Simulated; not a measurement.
**AlH4 (doublet): wave-function methods side by side at distance Al1–H4 along a hydrogen transfer = 2.252 Å, cc-pVDZ**

How much of the correlation energy of AlH4 (doublet) does each wave-function method recover here?

Program: an electronic-structure code, Gaussian basis. Level of theory: cc-pVDZ, core rule «outside noble gas», up to 5 orbitals frozen. These are calculated values, not measurements.

To be run: UHF; CCSD(T) on ROHF; CCSD(T) on UHF; BCCD(T) on ROHF; CISD; CCSDT(Q) on ROHF; CCSDT(Q) on UHF; CCSDTQ on ROHF; CCSDTQ on UHF; CASSCF and MRCISD+Q, 3 electrons in 3 orbitals; CASSCF and NEVPT2, 3 electrons in 3 orbitals; CASSCF and MRCISD+Q, 7 electrons in 8 orbitals; CASSCF and NEVPT2, 7 electrons in 8 orbitals; Full CI.

8 further runs of the same task are left out: 8 for a known fault of the program.

**1. What is computed**

The geometry derives from fragments relaxed apart (PBE0/def2-TZVP) and kept rigid, so it is no stationary point. A hydrogen atom is moved between rigid fragments.

5 atoms, charge 0, spin multiplicity 2.

Atoms are counted from 1 here; the program's logs count them from 0.

Bond lengths: Al1–H2 1.586 Å, Al1–H3 1.586 Å, H4–H5 0.745 Å. Angles: H2–Al1–H3 120.0°.

Geometry (Å):

```xyz
5
charge 0, multiplicity 2
Al   -0.1191    0.0000    0.0000
H    -0.9120    1.3734    0.0000
H    -0.9120   -1.3734    0.0000
H     2.1329    0.0000    0.0000
H     2.8779    0.0000    0.0000
```

In the tables R marks a restricted open-shell determinant and U an unrestricted one; 'valence' is the active space of 7 electrons in 8 orbitals; 'pair' is the active space of 3 electrons in 3 orbitals; energies count from the table's Hartree-Fock row.

**2. UHF**

File in.yaml:

```yaml
crystal:
  periodic: [false, false, false]
  atoms:
    - {symbol: Al, position_ang: [-0.119053, 0.000000, 0.000000]}
    - {symbol: H, position_ang: [-0.911977, 1.373384, 0.000000]}
    - {symbol: H, position_ang: [-0.911977, -1.373384, 0.000000]}
    - {symbol: H, position_ang: [2.132947, 0.000000, 0.000000]}
    - {symbol: H, position_ang: [2.877947, 0.000000, 0.000000]}
basis:
  gaussian: {orbitals: cc-pVDZ}
magnetization: {spin_polarized: true, initial_magnetization: 1}
hamiltonian: {xc: hf}
output: {orbitals: {seedname: orbitals}}
```

Started as:

```bash
$ dft run in.yaml --threads 1 --pin off --events-out ev --progress --plain --max-ram 2816MiB --backend cpu
```

The log of the run:

```text
Functional definition: HF
  name "HF"
  cite "Fock, Z. Phys. 61, 126 (1930) doi:10.1007/BF01340294"
  parent pbe
  exchange = exact_x
  correlation = 0
350 factors; integrals over basis functions are off by at most 1.3e-3 eV
mean field evaluation 1: about -6642.5443 eV, gradient 6.8e0 eV
mean field evaluation 2: about -6642.5452 eV, gradient 6.8e0 eV
mean field evaluation 4: about -6643.2357 eV, gradient 5.5e-1 eV
mean field evaluation 8: about -6643.2445 eV, gradient 2.3e-3 eV
mean field evaluation 16: about -6643.2185 eV, gradient 5.3e-1 eV
mean field -6643.24451183 eV, -244.1347328567 hartree, gradient 2.5e-5 eV, S^2 0.757679; 0 other end points of the search recorded, 0 dependent functions left out
reference -6643.24451183 eV, -244.1347328567 hartree; 9, 8 occupied and 29, 30 virtual orbitals, 350 factors
Total energy: -6643.24451183 eV, -244.1347328567 hartree
```

Wall time 0.19 s (1 thread of AMD EPYC 7R13, shared host).

From the report: ⟨S²⟩ of the determinant 0.758 (pure doublet: 0.75).

**3. CCSD(T) on ROHF**

in.yaml: that of step 2 with these lines changed.

```diff
@@ -10,4 +10,4 @@
   gaussian: {orbitals: cc-pVDZ}
-magnetization: {spin_polarized: true, initial_magnetization: 1}
-hamiltonian: {xc: hf}
-output: {orbitals: {seedname: orbitals}}
+magnetization: {spin_polarized: false, initial_magnetization: 1}
+correlation: {method: ccsd_t, electrons: outside_noble_gas}
+output: {forces: true}
```

The command is unchanged.

The log of the run, cut to the lines that bear on the results:

```text
Functional definition: HF
  name "HF"
  cite "Fock, Z. Phys. 61, 126 (1930) doi:10.1007/BF01340294"
  parent pbe
[...]
350 factors; integrals over basis functions are off by at most 1.3e-3 eV
[...]
mean field -6643.19436943 eV, -244.1328901575 hartree, gradient 1.2e-6 eV, S^2 0.750000; 3 other end points of the search recorded, 0 dependent functions left out
determinant -6643.19436943 eV, -244.1328901575 hartree, with singles and doubles -6646.33491531 eV, -244.2483030901 hartree
determinant -6641.72221775 eV, -244.0787895812 hartree, with singles and doubles -6645.09313109 eV, -244.2026683616 hartree
5 core orbitals not correlated: weight in the atoms' cores, before any rotation towards them, 1.000 or more for the frozen orbitals, at most 0.000 for the correlated occupied ones
reference -6643.19436943 eV, -244.1328901575 hartree; 4, 3 occupied and 29, 30 virtual orbitals, 350 factors
second order -2.34777622 eV of doubles, -0.02526795 eV of singles
cycle   1  -3.14059182 eV  change   -4.6e-5 eV  update   2.8e-4
[...]
cycle   7  -3.14068393 eV  change   -1.6e-6 eV  update   5.4e-7
perturbative correction -0.03786197 eV, -0.0013914016 hartree
[...]
Total energy: -6646.37291532 eV, -244.2496995647 hartree
Atom 0 at    -0.119053     0.000000     0.000000 Å, force    -0.428089    -0.000000    -0.000000 eV/Å
Atom 1 at    -0.911977     1.373384     0.000000 Å, force    -0.217654     0.212391    -0.000000 eV/Å
Atom 2 at    -0.911977    -1.373384     0.000000 Å, force    -0.217654    -0.212391     0.000000 eV/Å
Atom 3 at     2.132947     0.000000     0.000000 Å, force    -0.558673    -0.000000    -0.000000 eV/Å
Atom 4 at     2.877947     0.000000     0.000000 Å, force     1.422070     0.000000     0.000000 eV/Å
Dipole moment:     0.129058    -0.000000     0.000000 e Å
```

It took 1.2 s on 1 thread of AMD EPYC 7R13, shared host.

From the report: correlation -3.1785 eV; T1 0.018; largest double amplitude 0.04.

**4. CCSD(T) on UHF**

in.yaml: that of step 3 with these lines changed.

```diff
@@ -10,3 +10,3 @@
   gaussian: {orbitals: cc-pVDZ}
-magnetization: {spin_polarized: false, initial_magnetization: 1}
+magnetization: {spin_polarized: true, initial_magnetization: 1}
 correlation: {method: ccsd_t, electrons: outside_noble_gas}
```

Launched as before.

The log of the run, cut to the lines that bear on the results:

```text
Functional definition: HF
  name "HF"
  cite "Fock, Z. Phys. 61, 126 (1930) doi:10.1007/BF01340294"
  parent pbe
[...]
350 factors; integrals over basis functions are off by at most 1.3e-3 eV
[...]
mean field -6643.24451183 eV, -244.1347328567 hartree, gradient 2.1e-6 eV, S^2 0.757679; 3 other end points of the search recorded, 0 dependent functions left out
determinant -6643.24451183 eV, -244.1347328567 hartree, with singles and doubles -6646.33579431 eV, -244.2483353927 hartree
determinant -6641.83985377 eV, -244.0831126252 hartree, with singles and doubles -6645.09496668 eV, -244.2027358182 hartree
5 core orbitals not correlated: weight in the atoms' cores, before any rotation towards them, 1.000 or more for the frozen orbitals, at most 0.000 for the correlated occupied ones
reference -6643.24451183 eV, -244.1347328567 hartree; 4, 3 occupied and 29, 30 virtual orbitals, 350 factors
second order -2.32833015 eV of doubles, -0.00000000 eV of singles
cycle   1  -3.09130991 eV  change   -2.7e-5 eV  update   2.8e-4
[...]
cycle   7  -3.09138980 eV  change   -1.7e-6 eV  update   6.3e-7
perturbative correction -0.03711866 eV, -0.0013640854 hartree
[...]
Total energy: -6646.37302028 eV, -244.2497034219 hartree
Atom 0 at    -0.119053     0.000000     0.000000 Å, force    -0.428647    -0.000000     0.000000 eV/Å
Atom 1 at    -0.911977     1.373384     0.000000 Å, force    -0.217702     0.212353    -0.000000 eV/Å
Atom 2 at    -0.911977    -1.373384     0.000000 Å, force    -0.217702    -0.212353     0.000000 eV/Å
Atom 3 at     2.132947     0.000000     0.000000 Å, force    -0.556745    -0.000000     0.000000 eV/Å
Atom 4 at     2.877947     0.000000     0.000000 Å, force     1.420796     0.000000     0.000000 eV/Å
Dipole moment:     0.129159    -0.000000    -0.000000 e Å
```

It took 1.3 s on 1 thread of AMD EPYC 7R13, shared host.

From the report: ⟨S²⟩ of the determinant 0.758 (pure doublet: 0.75); correlation -3.1285 eV; T1 0.013; largest double amplitude 0.04.

**5. BCCD(T) on ROHF**

in.yaml: that of step 4 with these lines changed.

```diff
@@ -10,4 +10,3 @@
   gaussian: {orbitals: cc-pVDZ}
-magnetization: {spin_polarized: true, initial_magnetization: 1}
-correlation: {method: ccsd_t, electrons: outside_noble_gas}
-output: {forces: true}
+magnetization: {spin_polarized: false, initial_magnetization: 1}
+correlation: {method: bccd_t, electrons: outside_noble_gas}
```

The command is unchanged.

The log of the run, cut to the lines that bear on the results:

```text
Functional definition: HF
  name "HF"
  cite "Fock, Z. Phys. 61, 126 (1930) doi:10.1007/BF01340294"
  parent pbe
[...]
350 factors; integrals over basis functions are off by at most 1.3e-3 eV
[...]
mean field -6643.19436943 eV, -244.1328901575 hartree, gradient 1.2e-6 eV, S^2 0.750000; 3 other end points of the search recorded, 0 dependent functions left out
determinant -6643.19436943 eV, -244.1328901575 hartree, with singles and doubles -6646.33491531 eV, -244.2483030901 hartree
determinant -6641.72221775 eV, -244.0787895812 hartree, with singles and doubles -6645.09313109 eV, -244.2026683616 hartree
5 core orbitals not correlated: weight in the atoms' cores, before any rotation towards them, 1.000 or more for the frozen orbitals, at most 0.000 for the correlated occupied ones
reference -6643.19436943 eV, -244.1328901575 hartree; 4, 3 occupied and 29, 30 virtual orbitals, 350 factors
second order -2.34777622 eV of doubles, -0.02526795 eV of singles
cycle   1  -3.14107414 eV  change   -5.3e-4 eV  update   2.7e-3
[...]
cycle   7  -3.13994476 eV  change   -7.4e-6 eV  update   7.6e-6
perturbative correction -0.03868752 eV, -0.0014217400 hartree
Total energy: -6646.37300171 eV, -244.2497027393 hartree
```

It took 1.1 s on 1 thread of AMD EPYC 7R13, shared host.

From the report: correlation -3.1786 eV; largest double amplitude 0.04.

**6. CISD**

in.yaml: that of step 5 with these lines changed.

```diff
@@ -11,2 +11,2 @@
 magnetization: {spin_polarized: false, initial_magnetization: 1}
-correlation: {method: bccd_t, electrons: outside_noble_gas}
+correlation: {active_space: {ras: {orbitals: [3, 1, 29], electrons: 7, max_holes: 2, max_particles: 2}, fixed_orbitals: true}}
```

Same command.

The log of the run:

```text
Functional definition: HF
  name "HF"
  cite "Fock, Z. Phys. 61, 126 (1930) doi:10.1007/BF01340294"
  parent pbe
  exchange = exact_x
  correlation = 0
350 factors; integrals over basis functions are off by at most 1.3e-3 eV
mean field evaluation 1: about -6642.5394 eV, gradient 7.8e0 eV
mean field evaluation 2: about -6642.5403 eV, gradient 7.8e0 eV
mean field evaluation 4: about -6643.1917 eV, gradient 3.6e-1 eV
mean field evaluation 8: about -6643.1944 eV, gradient 1.9e-4 eV
mean field evaluation 16: about -6643.1871 eV, gradient 5.2e-1 eV
mean field -6643.19436943 eV, -244.1328901575 hartree, gradient 1.2e-6 eV, S^2 0.750000; 2 other end points of the search recorded, 0 dependent functions left out
reference -6643.19436943 eV, -244.1328901575 hartree; 9, 8 occupied and 29, 30 virtual orbitals, 350 factors
state -6646.20547248 eV, -244.2435461539 hartree
Total energy: -6646.20547248 eV, -244.2435461539 hartree
```

It took 0.67 s on 1 thread of AMD EPYC 7R13, shared host.

From the report: 6,194 determinants.

**7. CCSDT(Q) on ROHF**

in.yaml: that of step 6 with these lines changed.

```diff
@@ -11,2 +11,2 @@
 magnetization: {spin_polarized: false, initial_magnetization: 1}
-correlation: {active_space: {ras: {orbitals: [3, 1, 29], electrons: 7, max_holes: 2, max_particles: 2}, fixed_orbitals: true}}
+correlation: {method: ccsdt_q, electrons: outside_noble_gas}
```

Same command.

The log of the run, cut to the lines that bear on the results:

```text
Functional definition: HF
  name "HF"
  cite "Fock, Z. Phys. 61, 126 (1930) doi:10.1007/BF01340294"
  parent pbe
[...]
665 factors; integrals over basis functions are off by at most 2.4e-7 eV
[...]
mean field -6643.19440401 eV, -244.1328914285 hartree, gradient 1.3e-6 eV, S^2 0.750000; 3 other end points of the search recorded, 0 dependent functions left out
determinant -6643.19440401 eV, -244.1328914285 hartree, with singles and doubles -6646.33493843 eV, -244.2483039396 hartree
determinant -6641.72224813 eV, -244.0787906976 hartree, with singles and doubles -6645.09314930 eV, -244.2026690308 hartree
5 core orbitals not correlated: weight in the atoms' cores, before any rotation towards them, 1.000 or more for the frozen orbitals, at most 0.000 for the correlated occupied ones
reference -6643.19440401 eV, -244.1328914285 hartree; 4, 3 occupied and 29, 30 virtual orbitals, 665 factors
second order -2.34781394 eV of doubles, -0.02526805 eV of singles
cycle   1  -2.91243582 eV  change   -5.4e-1 eV  update   5.8e-2
[...]
cycle  13  -3.19287068 eV  change   -3.1e-7 eV  update   7.7e-7
perturbative correction -0.00062077 eV, -0.0000228129 hartree
Total energy: -6646.38789546 eV, -244.2502500746 hartree
```

Wall time 4.8 s (1 thread of AMD EPYC 7R13, shared host).

From the report: correlation -3.1935 eV; T1 0.019; largest double amplitude 0.04.

**8. CCSDT(Q) on UHF**

in.yaml: that of step 7 with these lines changed.

```diff
@@ -10,3 +10,3 @@
   gaussian: {orbitals: cc-pVDZ}
-magnetization: {spin_polarized: false, initial_magnetization: 1}
+magnetization: {spin_polarized: true, initial_magnetization: 1}
 correlation: {method: ccsdt_q, electrons: outside_noble_gas}
```

Launched as before.

The log of the run:

```text
Functional definition: HF
  name "HF"
  cite "Fock, Z. Phys. 61, 126 (1930) doi:10.1007/BF01340294"
  parent pbe
  exchange = exact_x
  correlation = 0
665 factors; integrals over basis functions are off by at most 2.4e-7 eV
mean field evaluation 1: about -6642.5441 eV, gradient 6.8e0 eV
mean field evaluation 2: about -6642.5451 eV, gradient 6.8e0 eV
mean field evaluation 4: about -6643.2358 eV, gradient 5.5e-1 eV
mean field evaluation 8: about -6643.2445 eV, gradient 2.3e-3 eV
mean field evaluation 16: about -6642.4163 eV, gradient 3.6e0 eV
mean field evaluation 32: about -6641.8399 eV, gradient 9.1e-4 eV
mean field -6643.24454658 eV, -244.1347341340 hartree, gradient 2.2e-6 eV, S^2 0.757679; 3 other end points of the search recorded, 0 dependent functions left out
determinant -6643.24454658 eV, -244.1347341340 hartree, with singles and doubles -6646.33581740 eV, -244.2483362411 hartree
determinant -6641.83988514 eV, -244.0831137780 hartree, with singles and doubles -6645.09498476 eV, -244.2027364829 hartree
5 core orbitals not correlated: weight in the atoms' cores, before any rotation towards them, 1.000 or more for the frozen orbitals, at most 0.000 for the correlated occupied ones
reference -6643.24454658 eV, -244.1347341340 hartree; 4, 3 occupied and 29, 30 virtual orbitals, 665 factors
second order -2.32836759 eV of doubles, -0.00000000 eV of singles
cycle   1  -2.86227345 eV  change   -5.3e-1 eV  update   5.8e-2
cycle   2  -3.12205290 eV  change   -2.6e-1 eV  update   2.6e-2
cycle   3  -3.14001920 eV  change   -1.8e-2 eV  update   8.8e-3
cycle   4  -3.14373873 eV  change   -3.7e-3 eV  update   3.2e-3
cycle   5  -3.14275964 eV  change    9.8e-4 eV  update   1.3e-3
cycle   6  -3.14267369 eV  change    8.6e-5 eV  update   5.2e-4
cycle   7  -3.14297132 eV  change   -3.0e-4 eV  update   2.1e-4
cycle   8  -3.14303540 eV  change   -6.4e-5 eV  update   8.2e-5
cycle   9  -3.14299003 eV  change    4.5e-5 eV  update   3.1e-5
cycle  10  -3.14298618 eV  change    3.8e-6 eV  update   1.4e-5
cycle  11  -3.14298651 eV  change   -3.3e-7 eV  update   5.8e-6
cycle  12  -3.14298727 eV  change   -7.6e-7 eV  update   1.9e-6
cycle  13  -3.14298751 eV  change   -2.5e-7 eV  update   8.1e-7
perturbative correction -0.00067074 eV, -0.0000246493 hartree
Total energy: -6646.38820484 eV, -244.2502614440 hartree
```

It took 4.2 s on 1 thread of AMD EPYC 7R13, shared host.

From the report: ⟨S²⟩ of the determinant 0.758 (pure doublet: 0.75); correlation -3.1437 eV; T1 0.014; largest double amplitude 0.04.

**9. CCSDTQ on ROHF**

in.yaml: that of step 8 with these lines changed.

```diff
@@ -10,3 +10,3 @@
   gaussian: {orbitals: cc-pVDZ}
-magnetization: {spin_polarized: true, initial_magnetization: 1}
-correlation: {method: ccsdt_q, electrons: outside_noble_gas}
+magnetization: {spin_polarized: false, initial_magnetization: 1}
+correlation: {method: ccsdtq, electrons: outside_noble_gas}
```

Started as:

```bash
$ dft run in.yaml --threads 2 --pin off --events-out ev --progress --plain --max-ram 16896MiB --backend cuda --devices 0, --max-vram 18GiB
```

The log of the run, cut to the lines that bear on the results:

```text
Functional definition: HF
  name "HF"
  cite "Fock, Z. Phys. 61, 126 (1930) doi:10.1007/BF01340294"
  parent pbe
[...]
665 factors; integrals over basis functions are off by at most 2.4e-7 eV
[...]
mean field -6643.19440401 eV, -244.1328914285 hartree, gradient 1.3e-6 eV, S^2 0.750000; 3 other end points of the search recorded, 0 dependent functions left out
determinant -6643.19440401 eV, -244.1328914285 hartree, with singles and doubles -6646.33493777 eV, -244.2483039155 hartree
determinant -6641.72224813 eV, -244.0787906976 hartree, with singles and doubles -6645.09314872 eV, -244.2026690095 hartree
5 core orbitals not correlated: weight in the atoms' cores, before any rotation towards them, 1.000 or more for the frozen orbitals, at most 0.000 for the correlated occupied ones
reference -6643.19440401 eV, -244.1328914285 hartree; 4, 3 occupied and 29, 30 virtual orbitals, 665 factors
second order -2.34781394 eV of doubles, -0.02526805 eV of singles
cycle   1  -2.91243695 eV  change   -5.4e-1 eV  update   5.8e-2
[...]
cycle  15  -3.19367162 eV  change    2.4e-7 eV  update   2.8e-7
Total energy: -6646.38807563 eV, -244.2502566958 hartree
```

Wall time 9 s (1 × H100 (card shared with other runs) with 2 threads of AMD EPYC 7R13, shared host); peak host memory 0.86 GiB.

From the report: correlation -3.1937 eV; T1 0.019; largest double amplitude 0.04.

**10. CCSDTQ on UHF**

in.yaml: that of step 9 with these lines changed.

```diff
@@ -10,3 +10,3 @@
   gaussian: {orbitals: cc-pVDZ}
-magnetization: {spin_polarized: false, initial_magnetization: 1}
+magnetization: {spin_polarized: true, initial_magnetization: 1}
 correlation: {method: ccsdtq, electrons: outside_noble_gas}
```

The command is unchanged.

The log of the run, cut to the lines that bear on the results:

```text
Functional definition: HF
  name "HF"
  cite "Fock, Z. Phys. 61, 126 (1930) doi:10.1007/BF01340294"
  parent pbe
[...]
665 factors; integrals over basis functions are off by at most 2.4e-7 eV
[...]
mean field -6643.24454658 eV, -244.1347341340 hartree, gradient 2.2e-6 eV, S^2 0.757679; 3 other end points of the search recorded, 0 dependent functions left out
determinant -6643.24454658 eV, -244.1347341340 hartree, with singles and doubles -6646.33581668 eV, -244.2483362148 hartree
determinant -6641.83988514 eV, -244.0831137780 hartree, with singles and doubles -6645.09498383 eV, -244.2027364487 hartree
5 core orbitals not correlated: weight in the atoms' cores, before any rotation towards them, 1.000 or more for the frozen orbitals, at most 0.000 for the correlated occupied ones
reference -6643.24454658 eV, -244.1347341340 hartree; 4, 3 occupied and 29, 30 virtual orbitals, 665 factors
second order -2.32836759 eV of doubles, -0.00000000 eV of singles
cycle   1  -2.86227455 eV  change   -5.3e-1 eV  update   5.8e-2
[...]
cycle  15  -3.14382456 eV  change    2.3e-7 eV  update   2.6e-7
Total energy: -6646.38837114 eV, -244.2502675555 hartree
```

It took 7 s on 1 × H100 (card shared with other runs) with 2 threads of AMD EPYC 7R13, shared host; peak host memory 0.86 GiB.

From the report: ⟨S²⟩ of the determinant 0.758 (pure doublet: 0.75); correlation -3.1438 eV; T1 0.014; largest double amplitude 0.04.

**11. CASSCF and MRCISD+Q, 3 electrons in 3 orbitals**

in.yaml: that of step 10 with these lines changed.

```diff
@@ -10,3 +10,3 @@
   gaussian: {orbitals: cc-pVDZ}
-magnetization: {spin_polarized: true, initial_magnetization: 1}
-correlation: {method: ccsdtq, electrons: outside_noble_gas}
+magnetization: {spin_polarized: false, initial_magnetization: 1}
+correlation: {method: fic_mrcisd_q, electrons: outside_noble_gas, active_space: {window: {electrons: 3, orbitals: 3}}}
```

Started as:

```bash
$ dft run in.yaml --threads 1 --pin off --events-out ev --progress --plain --max-ram 2816MiB --backend cpu
```

The log of the run, cut to the lines that bear on the results:

```text
Functional definition: HF
  name "HF"
  cite "Fock, Z. Phys. 61, 126 (1930) doi:10.1007/BF01340294"
  parent pbe
[...]
350 factors; integrals over basis functions are off by at most 1.3e-3 eV
[...]
mean field -6643.19436943 eV, -244.1328901575 hartree, gradient 1.2e-6 eV, S^2 0.750000; 2 other end points of the search recorded, 0 dependent functions left out
reference -6643.19436943 eV, -244.1328901575 hartree; 9, 8 occupied and 29, 30 virtual orbitals, 350 factors
state -6643.68159313 eV, -244.1507952985 hartree
contracted CI cycle   1: correlation 0.00000000 eV, 0.0000000000 hartree, residual 1.20e1 eV
contracted CI cycle   2: correlation -2.48242949 eV, -0.0912276011 hartree, residual 1.95e0 eV
contracted CI cycle   3: correlation -2.55368715 eV, -0.0938462719 hartree, residual 5.24e-1 eV
contracted CI cycle   4: correlation -2.56024265 eV, -0.0940871820 hartree, residual 1.95e-1 eV
contracted CI cycle   5: correlation -2.56107581 eV, -0.0941177999 hartree, residual 7.02e-2 eV
contracted CI cycle   6: correlation -2.56117915 eV, -0.0941215976 hartree, residual 2.67e-2 eV
contracted CI cycle   7: correlation -2.56119435 eV, -0.0941221564 hartree, residual 9.10e-3 eV
contracted CI cycle   8: correlation -2.56119588 eV, -0.0941222127 hartree, residual 3.47e-3 eV
contracted CI cycle   9: correlation -2.56119607 eV, -0.0941222195 hartree, residual 1.16e-3 eV
state -6643.68159313 eV, -244.1507952985 hartree; corrected -6646.40116272 eV, -244.2507376374 hartree
Total energy: -6646.40116272 eV, -244.2507376374 hartree
```

It took 0.55 s on 1 thread of AMD EPYC 7R13, shared host.

From the report: 9 determinants; active occupations 1.98, 1.00, 0.02.

(Continued in part 2 of 2.)
